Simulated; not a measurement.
# CHSi (doublet): trial inputs and their diagnosis at distance C2–H3 = 0.983 Å

3 inputs are run for CHSi (doublet) as typed; the log has to tell whether the result can be used and what must change.

Method: the settings change from run to run; program: unnamed code, Gaussian basis.

16 further runs of the same task are left out: 10 that didn't finish, 6 set aside as unsound or not needed.

### Step 1. The geometry

The geometry derives from a PBE0/def2-TZVP stationary point (not a proven minimum). One bond is set to the value named and the two fragments are kept rigid.

3 atoms, charge 0, spin multiplicity 2.

Atoms are counted from 1 here; the program's logs count them from 0.

Bond lengths: Si1–C2 1.682 Å, C2–H3 0.983 Å. Angles: Si1–C2–H3 180.0°.

### Step 2. Attempt 1

File in.yaml:

```yaml
crystal:
  periodic: [false, false, false]
  atoms:
    - {symbol: Si, position_ang: [0.000000, 0.000000, 1.449301]}
    - {symbol: C, position_ang: [0.000000, 0.000000, -0.233150]}
    - {symbol: H, position_ang: [0.000000, 0.000000, -1.216150]}
basis:
  gaussian: {orbitals: cc-pVDZ}
magnetization: {spin_polarized: false, initial_magnetization: 1}
correlation: {method: fic_nevpt4_sd, electrons: outside_noble_gas, active_space: {window: {electrons: 3, orbitals: 2}, states: [{multiplicity: 2, weights: [1, 0.5, 1, 0.5]}], root: 1}}
scf: {lower_state_search: light}
```

Started as:

```
> dft run in.yaml --threads 1 --pin off --events-out ev --progress --plain --max-ram 2393MiB
```

Output:

```text
Functional definition: HF
  name "HF"
  cite "Fock, Z. Phys. 61, 126 (1930) doi:10.1007/BF01340294"
  parent pbe
  exchange = exact_x
  correlation = 0
663 factors; integrals over basis functions are off by at most 1.7e-7 eV
mean field evaluation 1: about -8903.4860 eV, gradient 1.8e1 eV
mean field evaluation 2: about -8903.4885 eV, gradient 1.8e1 eV
mean field evaluation 4: about -8904.6818 eV, gradient 2.6e0 eV
mean field evaluation 8: about -8904.7252 eV, gradient 9.0e-3 eV
mean field evaluation 16: about -8902.2466 eV, gradient 3.1e-1 eV
mean field evaluation 32: about -8902.3619 eV, gradient 1.4e0 eV
mean field -8904.72522710 eV, -327.2426162564 hartree, gradient 2.4e-6 eV, S^2 0.750000; 4 other end points of the search recorded, 0 dependent functions left out
reference -8904.72522710 eV, -327.2426162564 hartree; 11, 10 occupied and 26, 27 virtual orbitals, 663 factors
Error: 4 states are sought, and the space of determinants holds 2 states of this symmetry and spin
```

Run time: 0.57 s. Hardware: 1 thread of Arm Neoverse V1, shared host.

Diagnosis: The run stopped with an error. It says: «4 states are sought, and the space of determinants holds 2 states of this symmetry and spin». Cure: ask for fewer states or enlarge the space.

### Step 3. Attempt 2

File in.yaml:

```yaml
crystal:
  periodic: [false, false, false]
  atoms:
    - {symbol: Si, position_ang: [0.300000, 0.050000, -0.233150]}
    - {symbol: C, position_ang: [0.000000, 0.000000, -0.233150]}
    - {symbol: H, position_ang: [0.000000, 0.000000, -1.216150]}
basis:
  gaussian: {orbitals: 6-31G}
magnetization: {spin_polarized: false, initial_magnetization: 1}
correlation: {active_space: {ras: {orbitals: [4, 1, 13], electrons: 9, max_holes: 3, max_particles: 3}, fixed_orbitals: true}}
scf: {lower_state_search: full}
```

Launched as before.

Output, shortened:

```text
Functional definition: HF
  name "HF"
  cite "Fock, Z. Phys. 61, 126 (1930) doi:10.1007/BF01340294"
  parent pbe
[...]
306 factors; integrals over basis functions are off by at most 1.4e-4 eV
[...]
a density is far from that of the atoms, so the factors are made again for it
341 factors; integrals over basis functions are off by at most 2.2e-5 eV
[...]
mean field -7875.90949719 eV, -289.4343355386 hartree, gradient 3.9e-6 eV, S^2 0.750000; 12 other end points of the search recorded, 0 dependent functions left out
reference -7875.90949719 eV, -289.4343355386 hartree; 11, 10 occupied and 13, 14 virtual orbitals, 341 factors
state -7878.32421949 eV, -289.5230749464 hartree
Total energy: -7878.32421949 eV, -289.5230749464 hartree
```

Run time: 1.7 s. Hardware: 1 thread of Arm Neoverse V1, shared host.

What is wrong: The run converged, which proves nothing about the input. One atom lies on top of another. The shortest distance is 0.30 Å, against 0.98 Å in the geometry of step 1. Its energy belongs to another geometry. Cure: restore its position.

### Step 4. Attempt 3

File in.yaml:

```yaml
crystal:
  periodic: [false, false, false]
  atoms:
    - {symbol: Si, position_ang: [0.000000, 0.000000, 1.449301]}
    - {symbol: C, position_ang: [0.000000, 0.000000, -0.233150]}
    - {symbol: H, position_ang: [0.000000, 0.000000, -1.216150]}
basis:
  gaussian: {orbitals: 6-31G}
magnetization: {spin_polarized: false, initial_magnetization: 1}
hamiltonian: {xc: pbe0}
correlation: {method: sc_nevpt2, electrons: all, active_space: {window: {electrons: 3, orbitals: 3}}}
scf: {lower_state_search: off}
```

Same command.

Output:

```text
Error: invalid value for `correlation.active_space`: it starts from restricted Hartree–Fock orbitals; set hamiltonian.xc: hf without magnetization.spin_polarized
```

Run time: 0.03 s. Hardware: 1 thread of Arm Neoverse V1, shared host.

What is wrong: The run was refused. An active space is asked on a functional's orbitals. Fix: start from Hartree-Fock.

### Step 5. Summary

```
attempt                    level                ended                                                                                        cause    time
      1  NEVPT4(SD)(3,2)/cc-pVDZ  stopped by an error  4 states are sought, and the space of determinants holds 2 states of this symmetry and spin  0.57 s
      2              CISDT/6-31G            converged                                                              one atom lies on top of another   1.7 s
      3        NEVPT2(3,3)/6-31G              refused                                          an active space is asked on a functional's orbitals  0.03 s
```

1 stopped by an error, 1 converged, 1 refused. The input that converges on a wrong geometry or spin is the dangerous one: no error points at it, so geometry and ⟨S²⟩ have to be checked.
